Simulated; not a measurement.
# SiPH2 (doublet): PBE, BLYP, r2SCAN, B97M-V, PBE0, B3LYP, wB97M-V, B2PLYP over vertical spin and charge gaps, def2-QZVPP, part 2 of 3

Gaussian basis; def2-QZVPP, all electrons in the functionals, frozen cores in the correlation of double hybrids and RPA. The steps go on from the part before.

### Step 14. B97M-V, charge 0, doublet

Contents of in.yaml:

```yaml
crystal:
  periodic: [false, false, false]
  atoms:
    - {symbol: Si, position_ang: [0.000000, 0.000000, 1.016675]}
    - {symbol: P, position_ang: [0.000000, 0.000000, -1.042393]}
    - {symbol: H, position_ang: [0.000000, 1.227985, 1.851803]}
    - {symbol: H, position_ang: [0.000000, -1.227985, 1.851803]}
basis:
  gaussian: {orbitals: "def2-QZVPP.json"}
magnetization: {spin_polarized: true, initial_magnetization: 1}
hamiltonian: {xc: {name: B97M-V}}
```

Launch:

```console
dft run in.yaml --threads 1 --pin off --events-out ev --progress --plain --max-ram 2393MiB
```

Log, shortened:

```text
Functional definition: B97M-V
  name "B97M-V"
  cite "Mardirossian & Head-Gordon, J. Chem. Phys. 142, 074111 (2015) doi:10.1063/1.4907719"
  cite "Becke, J. Chem. Phys. 107, 8554 (1997) doi:10.1063/1.475007"
  cite "Vydrov & Van Voorhis, J. Chem. Phys. 133, 244103 (2010) doi:10.1063/1.3521275"
  # Of w^i u^j: cxij and so on, Table III.
[...]
  gx(w, u) = cx00 + cx01*u + cx02*u^2 + (cx10 + cx11*u)*w
[...]
  gos(w, u) = cos00 + cos01*u + cos03*u^3 + cos10*w + cos32*w^3*u^2
[...]
      + integral(e_c_pw_mod_opposite_spin*gos(b97_w_opposite, b97_u_opposite)) + vv10(b, c)
827 factors; their error is unknown
[...]
mean field -17193.68378506 eV, -631.8562248034 hartree, gradient 2.1e-5 eV, S^2 0.769612; 6 other end points of the search recorded, 0 dependent functions left out
reference -17193.68384262 eV, -631.8562269189 hartree; 16, 15 occupied and 184, 185 virtual orbitals, 827 factors
Total energy: -17193.68384262 eV, -631.8562269189 hartree
```

Run time: 49 s. Hardware: 1 thread of Arm Neoverse V1, shared host; peak memory 0.48 GiB.

From the report: ⟨S²⟩ of the determinant 0.770 (pure doublet: 0.75).

### Step 15. B97M-V, charge 0, quartet

Edit in.yaml of step 14 so:

```diff
@@ -9,3 +9,3 @@
   gaussian: {orbitals: "def2-QZVPP.json"}
-magnetization: {spin_polarized: true, initial_magnetization: 1}
+magnetization: {spin_polarized: true, initial_magnetization: 3}
 hamiltonian: {xc: {name: B97M-V}}
```

The command is unchanged.

Log, shortened:

```text
Functional definition: B97M-V
  name "B97M-V"
  cite "Mardirossian & Head-Gordon, J. Chem. Phys. 142, 074111 (2015) doi:10.1063/1.4907719"
  cite "Becke, J. Chem. Phys. 107, 8554 (1997) doi:10.1063/1.475007"
  cite "Vydrov & Van Voorhis, J. Chem. Phys. 133, 244103 (2010) doi:10.1063/1.3521275"
  # Of w^i u^j: cxij and so on, Table III.
[...]
  gx(w, u) = cx00 + cx01*u + cx02*u^2 + (cx10 + cx11*u)*w
[...]
  gos(w, u) = cos00 + cos01*u + cos03*u^3 + cos10*w + cos32*w^3*u^2
[...]
      + integral(e_c_pw_mod_opposite_spin*gos(b97_w_opposite, b97_u_opposite)) + vv10(b, c)
827 factors; their error is unknown
[...]
mean field -17191.46740183 eV, -631.7747742222 hartree, gradient 2.8e-5 eV, S^2 3.763626; 0 other end points of the search recorded, 0 dependent functions left out
reference -17191.46746370 eV, -631.7747764960 hartree; 17, 14 occupied and 183, 186 virtual orbitals, 827 factors
Total energy: -17191.46746370 eV, -631.7747764960 hartree
```

Run time: 20 s. Hardware: 1 thread of Arm Neoverse V1, shared host; peak memory 0.33 GiB.

From the report: ⟨S²⟩ of the determinant 3.764 (pure quartet: 3.75).

From charge 0, doublet: +2.216 eV.

### Step 16. B97M-V, charge 1, singlet

Edit in.yaml of step 15 so:

```diff
@@ -9,3 +9,4 @@
   gaussian: {orbitals: "def2-QZVPP.json"}
-magnetization: {spin_polarized: true, initial_magnetization: 3}
+total_charge: 1
+magnetization: {spin_polarized: true, initial_magnetization: 0}
 hamiltonian: {xc: {name: B97M-V}}
```

Launched as before.

Log, shortened:

```text
Functional definition: B97M-V
  name "B97M-V"
  cite "Mardirossian & Head-Gordon, J. Chem. Phys. 142, 074111 (2015) doi:10.1063/1.4907719"
  cite "Becke, J. Chem. Phys. 107, 8554 (1997) doi:10.1063/1.475007"
  cite "Vydrov & Van Voorhis, J. Chem. Phys. 133, 244103 (2010) doi:10.1063/1.3521275"
  # Of w^i u^j: cxij and so on, Table III.
[...]
  gx(w, u) = cx00 + cx01*u + cx02*u^2 + (cx10 + cx11*u)*w
[...]
  gos(w, u) = cos00 + cos01*u + cos03*u^3 + cos10*w + cos32*w^3*u^2
[...]
      + integral(e_c_pw_mod_opposite_spin*gos(b97_w_opposite, b97_u_opposite)) + vv10(b, c)
827 factors; their error is unknown
[...]
mean field -17184.58956482 eV, -631.5220183739 hartree, gradient 1.4e-5 eV, S^2 0.697342; 9 other end points of the search recorded, 0 dependent functions left out
reference -17184.58962507 eV, -631.5220205882 hartree; 15, 15 occupied and 185, 185 virtual orbitals, 827 factors
Total energy: -17184.58962507 eV, -631.5220205882 hartree
```

It took 80 s on 1 thread of Arm Neoverse V1, shared host; peak memory 0.56 GiB.

From the report: ⟨S²⟩ of the determinant 0.697 (pure singlet: 0.00). The determinant is far from a pure spin state, so its energy mixes those of several spin states (harmless only where they are near-degenerate, as at dissociation).

From charge 0, doublet: +9.094 eV.

### Step 17. B97M-V, charge 1, triplet

Edit in.yaml of step 16 so:

```diff
@@ -10,3 +10,3 @@
 total_charge: 1
-magnetization: {spin_polarized: true, initial_magnetization: 0}
+magnetization: {spin_polarized: true, initial_magnetization: 2}
 hamiltonian: {xc: {name: B97M-V}}
```

Same command.

Log, shortened:

```text
Functional definition: B97M-V
  name "B97M-V"
  cite "Mardirossian & Head-Gordon, J. Chem. Phys. 142, 074111 (2015) doi:10.1063/1.4907719"
  cite "Becke, J. Chem. Phys. 107, 8554 (1997) doi:10.1063/1.475007"
  cite "Vydrov & Van Voorhis, J. Chem. Phys. 133, 244103 (2010) doi:10.1063/1.3521275"
  # Of w^i u^j: cxij and so on, Table III.
[...]
  gx(w, u) = cx00 + cx01*u + cx02*u^2 + (cx10 + cx11*u)*w
[...]
  gos(w, u) = cos00 + cos01*u + cos03*u^3 + cos10*w + cos32*w^3*u^2
[...]
      + integral(e_c_pw_mod_opposite_spin*gos(b97_w_opposite, b97_u_opposite)) + vv10(b, c)
827 factors; their error is unknown
[...]
mean field -17184.68542875 eV, -631.5255413085 hartree, gradient 4.7e-5 eV, S^2 2.007374; 0 other end points of the search recorded, 0 dependent functions left out
reference -17184.68549060 eV, -631.5255435814 hartree; 16, 14 occupied and 184, 186 virtual orbitals, 827 factors
Total energy: -17184.68549060 eV, -631.5255435814 hartree
```

It took 21 s on 1 thread of Arm Neoverse V1, shared host; peak memory 0.33 GiB.

From the report: ⟨S²⟩ of the determinant 2.007 (pure triplet: 2.00).

From charge 0, doublet: +8.998 eV.

### Step 18. PBE0, charge 0, doublet

Edit in.yaml of step 17 so:

```diff
@@ -9,4 +9,4 @@
   gaussian: {orbitals: "def2-QZVPP.json"}
-total_charge: 1
-magnetization: {spin_polarized: true, initial_magnetization: 2}
-hamiltonian: {xc: {name: B97M-V}}
+magnetization: {spin_polarized: true, initial_magnetization: 1}
+hamiltonian: {xc: {name: PBE0}}
+output: {orbitals: {seedname: orbitals}}
```

Launched as before.

Log, shortened:

```text
Functional definition: PBE0
  name "PBE0"
  cite "Adamo & Barone, J. Chem. Phys. 110, 6158 (1999) doi:10.1063/1.478522"
  cite "Perdew, Burke & Ernzerhof, Phys. Rev. Lett. 77, 3865 (1996) doi:10.1103/PhysRevLett.77.3865"
  parent pbe
[...]
879 factors; their error is unknown
[...]
mean field -17191.11739747 eV, -631.7619117993 hartree, gradient 2.2e-5 eV, S^2 0.775782; 3 other end points of the search recorded, 0 dependent functions left out
reference -17191.11742667 eV, -631.7619128721 hartree; 16, 15 occupied and 184, 185 virtual orbitals, 879 factors
Total energy: -17191.11742667 eV, -631.7619128721 hartree
```

Wall time 12 s (1 thread of Arm Neoverse V1, shared host); peak memory 0.41 GiB.

From the report: ⟨S²⟩ of the determinant 0.776 (pure doublet: 0.75).

### Step 19. PBE0, charge 0, quartet

Edit in.yaml of step 18 so:

```diff
@@ -9,3 +9,3 @@
   gaussian: {orbitals: "def2-QZVPP.json"}
-magnetization: {spin_polarized: true, initial_magnetization: 1}
+magnetization: {spin_polarized: true, initial_magnetization: 3}
 hamiltonian: {xc: {name: PBE0}}
```

Launched as before.

Log, shortened:

```text
Functional definition: PBE0
  name "PBE0"
  cite "Adamo & Barone, J. Chem. Phys. 110, 6158 (1999) doi:10.1063/1.478522"
  cite "Perdew, Burke & Ernzerhof, Phys. Rev. Lett. 77, 3865 (1996) doi:10.1103/PhysRevLett.77.3865"
  parent pbe
[...]
879 factors; their error is unknown
[...]
mean field -17189.05967630 eV, -631.6862919408 hartree, gradient 1.7e-5 eV, S^2 3.764425; 0 other end points of the search recorded, 0 dependent functions left out
reference -17189.05970880 eV, -631.6862931354 hartree; 17, 14 occupied and 183, 186 virtual orbitals, 879 factors
Total energy: -17189.05970880 eV, -631.6862931354 hartree
```

Run time: 8 s. Hardware: 1 thread of Arm Neoverse V1, shared host; peak memory 0.4 GiB.

From the report: ⟨S²⟩ of the determinant 3.764 (pure quartet: 3.75).

From charge 0, doublet: +2.058 eV.

### Step 20. PBE0, charge 1, singlet

Edit in.yaml of step 19 so:

```diff
@@ -9,3 +9,4 @@
   gaussian: {orbitals: "def2-QZVPP.json"}
-magnetization: {spin_polarized: true, initial_magnetization: 3}
+total_charge: 1
+magnetization: {spin_polarized: true, initial_magnetization: 0}
 hamiltonian: {xc: {name: PBE0}}
```

Same command.

Log, shortened:

```text
Functional definition: PBE0
  name "PBE0"
  cite "Adamo & Barone, J. Chem. Phys. 110, 6158 (1999) doi:10.1063/1.478522"
  cite "Perdew, Burke & Ernzerhof, Phys. Rev. Lett. 77, 3865 (1996) doi:10.1103/PhysRevLett.77.3865"
  parent pbe
[...]
879 factors; their error is unknown
[...]
mean field -17182.10307425 eV, -631.4306415308 hartree, gradient 9.9e-6 eV, S^2 0.809978; 5 other end points of the search recorded, 0 dependent functions left out
reference -17182.10310523 eV, -631.4306426695 hartree; 15, 15 occupied and 185, 185 virtual orbitals, 879 factors
Total energy: -17182.10310523 eV, -631.4306426695 hartree
```

Wall time 34 s (1 thread of Arm Neoverse V1, shared host); peak memory 0.58 GiB.

From the report: ⟨S²⟩ of the determinant 0.810 (pure singlet: 0.00). The determinant is far from a pure spin state, so its energy mixes those of several spin states (harmless only where they are near-degenerate, as at dissociation).

From charge 0, doublet: +9.014 eV.

### Step 21. PBE0, charge 1, triplet

Edit in.yaml of step 20 so:

```diff
@@ -10,3 +10,3 @@
 total_charge: 1
-magnetization: {spin_polarized: true, initial_magnetization: 0}
+magnetization: {spin_polarized: true, initial_magnetization: 2}
 hamiltonian: {xc: {name: PBE0}}
```

The command is unchanged.

Log, shortened:

```text
Functional definition: PBE0
  name "PBE0"
  cite "Adamo & Barone, J. Chem. Phys. 110, 6158 (1999) doi:10.1063/1.478522"
  cite "Perdew, Burke & Ernzerhof, Phys. Rev. Lett. 77, 3865 (1996) doi:10.1103/PhysRevLett.77.3865"
  parent pbe
[...]
879 factors; their error is unknown
[...]
mean field -17182.22098351 eV, -631.4349746162 hartree, gradient 5.2e-5 eV, S^2 2.007759; 0 other end points of the search recorded, 0 dependent functions left out
reference -17182.22101586 eV, -631.4349758052 hartree; 16, 14 occupied and 184, 186 virtual orbitals, 879 factors
Total energy: -17182.22101586 eV, -631.4349758052 hartree
```

Wall time 8.5 s (1 thread of Arm Neoverse V1, shared host); peak memory 0.4 GiB.

From the report: ⟨S²⟩ of the determinant 2.008 (pure triplet: 2.00).

From charge 0, doublet: +8.896 eV.

### Step 22. B3LYP, charge 0, doublet

Edit in.yaml of step 21 so:

```diff
@@ -9,5 +9,3 @@
   gaussian: {orbitals: "def2-QZVPP.json"}
-total_charge: 1
-magnetization: {spin_polarized: true, initial_magnetization: 2}
-hamiltonian: {xc: {name: PBE0}}
-output: {orbitals: {seedname: orbitals}}
+magnetization: {spin_polarized: true, initial_magnetization: 1}
+hamiltonian: {xc: {name: B3LYP}}
```

Same command.

Log, shortened:

```text
Functional definition: B3LYP
  name "B3LYP"
  cite "Stephens, Devlin, Chabalowski & Frisch, J. Phys. Chem. 98, 11623 (1994) doi:10.1021/j100096a001"
  cite "Becke, Phys. Rev. A 38, 3098 (1988) doi:10.1103/PhysRevA.38.3098"
  cite "Lee, Yang & Parr, Phys. Rev. B 37, 785 (1988) doi:10.1103/PhysRevB.37.785"
  cite "Vosko, Wilk & Nusair, Can. J. Phys. 58, 1200 (1980) doi:10.1139/p80-159"
[...]
867 factors; their error is unknown
[...]
mean field -17199.21930183 eV, -632.0596512929 hartree, gradient 3.1e-5 eV, S^2 0.763522; 3 other end points of the search recorded, 0 dependent functions left out
reference -17199.21952141 eV, -632.0596593620 hartree; 16, 15 occupied and 184, 185 virtual orbitals, 867 factors
Total energy: -17199.21952141 eV, -632.0596593620 hartree
```

Wall time 12 s (1 thread of Arm Neoverse V1, shared host); peak memory 0.41 GiB.

From the report: ⟨S²⟩ of the determinant 0.764 (pure doublet: 0.75).

### Step 23. B3LYP, charge 0, quartet

Edit in.yaml of step 22 so:

```diff
@@ -9,3 +9,3 @@
   gaussian: {orbitals: "def2-QZVPP.json"}
-magnetization: {spin_polarized: true, initial_magnetization: 1}
+magnetization: {spin_polarized: true, initial_magnetization: 3}
 hamiltonian: {xc: {name: B3LYP}}
```

The command is unchanged.

Log, shortened:

```text
Functional definition: B3LYP
  name "B3LYP"
  cite "Stephens, Devlin, Chabalowski & Frisch, J. Phys. Chem. 98, 11623 (1994) doi:10.1021/j100096a001"
  cite "Becke, Phys. Rev. A 38, 3098 (1988) doi:10.1103/PhysRevA.38.3098"
  cite "Lee, Yang & Parr, Phys. Rev. B 37, 785 (1988) doi:10.1103/PhysRevB.37.785"
  cite "Vosko, Wilk & Nusair, Can. J. Phys. 58, 1200 (1980) doi:10.1139/p80-159"
[...]
867 factors; their error is unknown
[...]
mean field -17196.97847810 eV, -631.9773025395 hartree, gradient 1.3e-5 eV, S^2 3.759614; 0 other end points of the search recorded, 0 dependent functions left out
reference -17196.97870936 eV, -631.9773110383 hartree; 17, 14 occupied and 183, 186 virtual orbitals, 867 factors
Total energy: -17196.97870936 eV, -631.9773110383 hartree
```

Run time: 8 s. Hardware: 1 thread of Arm Neoverse V1, shared host; peak memory 0.4 GiB.

From the report: ⟨S²⟩ of the determinant 3.760 (pure quartet: 3.75).

From charge 0, doublet: +2.241 eV.

### Step 24. B3LYP, charge 1, singlet

Edit in.yaml of step 23 so:

```diff
@@ -9,3 +9,4 @@
   gaussian: {orbitals: "def2-QZVPP.json"}
-magnetization: {spin_polarized: true, initial_magnetization: 3}
+total_charge: 1
+magnetization: {spin_polarized: true, initial_magnetization: 0}
 hamiltonian: {xc: {name: B3LYP}}
```

Launched as before.

Log, shortened:

```text
Functional definition: B3LYP
  name "B3LYP"
  cite "Stephens, Devlin, Chabalowski & Frisch, J. Phys. Chem. 98, 11623 (1994) doi:10.1021/j100096a001"
  cite "Becke, Phys. Rev. A 38, 3098 (1988) doi:10.1103/PhysRevA.38.3098"
  cite "Lee, Yang & Parr, Phys. Rev. B 37, 785 (1988) doi:10.1103/PhysRevB.37.785"
  cite "Vosko, Wilk & Nusair, Can. J. Phys. 58, 1200 (1980) doi:10.1139/p80-159"
[...]
867 factors; their error is unknown
[...]
mean field -17190.23413569 eV, -631.7294525273 hartree, gradient 9.0e-6 eV, S^2 0.754977; 8 other end points of the search recorded, 0 dependent functions left out
reference -17190.23436158 eV, -631.7294608286 hartree; 15, 15 occupied and 185, 185 virtual orbitals, 867 factors
Total energy: -17190.23436158 eV, -631.7294608286 hartree
```

It took 50 s on 1 thread of Arm Neoverse V1, shared host; peak memory 0.58 GiB.

From the report: ⟨S²⟩ of the determinant 0.755 (pure singlet: 0.00). The determinant is far from a pure spin state, so its energy mixes those of several spin states (harmless only where they are near-degenerate, as at dissociation).

From charge 0, doublet: +8.985 eV.

### Step 25. B3LYP, charge 1, triplet

Edit in.yaml of step 24 so:

```diff
@@ -10,3 +10,3 @@
 total_charge: 1
-magnetization: {spin_polarized: true, initial_magnetization: 0}
+magnetization: {spin_polarized: true, initial_magnetization: 2}
 hamiltonian: {xc: {name: B3LYP}}
```

The command is unchanged.

Log, shortened:

```text
Functional definition: B3LYP
  name "B3LYP"
  cite "Stephens, Devlin, Chabalowski & Frisch, J. Phys. Chem. 98, 11623 (1994) doi:10.1021/j100096a001"
  cite "Becke, Phys. Rev. A 38, 3098 (1988) doi:10.1103/PhysRevA.38.3098"
  cite "Lee, Yang & Parr, Phys. Rev. B 37, 785 (1988) doi:10.1103/PhysRevB.37.785"
  cite "Vosko, Wilk & Nusair, Can. J. Phys. 58, 1200 (1980) doi:10.1139/p80-159"
[...]
867 factors; their error is unknown
[...]
mean field -17190.26860060 eV, -631.7307190895 hartree, gradient 1.4e-5 eV, S^2 2.005246; 0 other end points of the search recorded, 0 dependent functions left out
reference -17190.26882811 eV, -631.7307274502 hartree; 16, 14 occupied and 184, 186 virtual orbitals, 867 factors
Total energy: -17190.26882811 eV, -631.7307274502 hartree
```

Wall time 9.5 s (1 thread of Arm Neoverse V1, shared host); peak memory 0.4 GiB.

From the report: ⟨S²⟩ of the determinant 2.005 (pure triplet: 2.00).

From charge 0, doublet: +8.951 eV.

[end of part 2 of 3]
